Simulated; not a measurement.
Question: W (bcc (W type), Im-3m) is relaxed with PBEsol in a plane-wave PAW code. What lattice parameters of the conventional cell result?

Answer: a = 3.154 Å.

Measured, for comparison: a (Å) 3.160 [static lattice; 0 K; as given in Daniel Mejia-Rodriguez, S. B. Trickey, Physical review. B. (2018), arXiv:1807.09216] against 3.154. The calculation is for a static lattice.

Symmetry was held in the PBEsol relaxation. The run is not spin-polarised. Spin–orbit coupling is left out wherever it is not named.

Potentials: the later of the program's two PAW sets.
